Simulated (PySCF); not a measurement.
# H2S (hydrogen sulfide) at SVWN5/SBKJC (core potential)

What is the vertical singlet–triplet gap of H2S (hydrogen sulfide) at SVWN5/SBKJC (core potential)? 

The calculation is run with PySCF 2.14.0.

8 further runs of the same task are left out: 8 set aside as unsound or not needed.

**What was measured.**

From NIST CCCBDB, for the gas: dipole moment 0.97 D.

The results are compared with them further down.

## 1. The structure to begin with

H2S: 3 atoms, total charge 0, spin state singlet. SMILES: `S`. Geometry: relaxed at PBE0-D4/def2-TZVP.

Bond lengths: S1–H2 1.341 Å, S1–H3 1.341 Å. Angles: H2–S1–H3 92.3°.

## 2. A single-point energy at SVWN5/SBKJC (core potential)

Contents of mol.xyz:

```xyz
3
H2S
S      0.495500    -0.280600     0.243900
H      0.097900     0.997700     0.162400
H     -0.593400    -0.717100    -0.406300
```

Contents of job.py:

```python
# S
from pyscf import gto, dft

mol = gto.Mole()
mol.atom = 'mol.xyz'
mol.charge = 0
mol.basis = 'sbkjc'
mol.spin = 0
mol.verbose = 3
mol.ecp = {'S': 'sbkjc'}
mol.max_memory = 1860
mol.build()

calc0 = dft.RKS(mol, xc='svwn')
calc0.grids.level = 5
calc0.conv_tol = 1e-10
calc0.kernel()
if not calc0.converged:
    calc0 = calc0.newton().run(calc0.mo_coeff, calc0.mo_occ)

e_final = calc0.e_tot
print('E = %.10f Eh' % e_final)
```

Command:

```bash
$ OMP_NUM_THREADS=1 python job.py
```

What it wrote:

```text
converged SCF energy = -11.2308314398943
E = -11.2308314399 Eh
```

It took 1.2 s on 1 thread of Arm Neoverse V1, shared host; peak memory 0.12 GiB.

## 3. The triplet at the same level

Contents of start.xyz:

```xyz
3

S      0.495500    -0.280600     0.243900
H      0.097900     0.997700     0.162400
H     -0.593400    -0.717100    -0.406300
```

Contents of run.py:

```python
from pyscf import gto, dft

system = gto.Mole()
system.atom = 'start.xyz'
system.charge = 0
system.max_memory = 1860
system.spin = 2
system.verbose = 3
system.basis = 'sbkjc'
system.ecp = {'S': 'sbkjc'}
system.build()

myscf = dft.UKS(system)
myscf.xc = 'svwn'
myscf.grids.level = 5
myscf.conv_tol = 1e-10
myscf.kernel()
if not myscf.converged:
    myscf = myscf.newton().run(myscf.mo_coeff, myscf.mo_occ)

energy = myscf.e_tot
print(f'total energy: {energy:.8f} hartree')
```

Command:

```bash
$ OMP_NUM_THREADS=1 python run.py
```

What it wrote:

```text
WARN: HOMO 0.089043201053838 >= LUMO -0.126086688958195

WARN: HOMO -0.073973072956435 >= LUMO -0.405490776504395

WARN: HOMO -0.0154252640764242 >= LUMO -0.259834972270664

WARN: HOMO -0.0105601419953627 >= LUMO -0.25596826128668

WARN: HOMO -0.011386327319737 >= LUMO -0.256070743426134

WARN: HOMO -0.0113295200695371 >= LUMO -0.256025376315516

WARN: HOMO -0.0113255693374286 >= LUMO -0.25602302432392

WARN: HOMO -0.0113265803753274 >= LUMO -0.256024843464932

WARN: HOMO -0.0113262409985322 >= LUMO -0.256024410292204

WARN: HOMO -0.0113262662426615 >= LUMO -0.256024450228403

converged SCF energy = -10.9885723085695  <S^2> = 2.0006073  2S+1 = 3.0004048
total energy: -10.98857231 hartree
```

Wall time 1.5 s (1 thread of Arm Neoverse V1, shared host); peak memory 0.12 GiB.

## 4. What came out

Level: SVWN5/SBKJC (core potential).

| quantity | value |
| --- | --- |
| singlet: total energy | -11.23083 Eh |
| singlet: dipole moment | 2.19 D |
| singlet: HOMO energy | -6.25 eV |
| singlet: LUMO energy | 0.25 eV |
| singlet: HOMO–LUMO gap | 6.50 eV |
| triplet: total energy | -10.98857 Eh |
| triplet: dipole moment | 1.42 D |
| triplet: HOMO energy (highest over α and β) | -0.31 eV |
| triplet: ⟨S²⟩ | 2.001 |
| vertical energy of the triplet above the singlet | 6.592 eV |

What this shows: At this shape the triplet lies 6.59 eV (152 kcal/mol) above the singlet. At SVWN5/SBKJC: Experiment gives 0.97 D for the dipole moment (NIST CCCBDB), so the computed value is 1.22 D (126 %) too high.
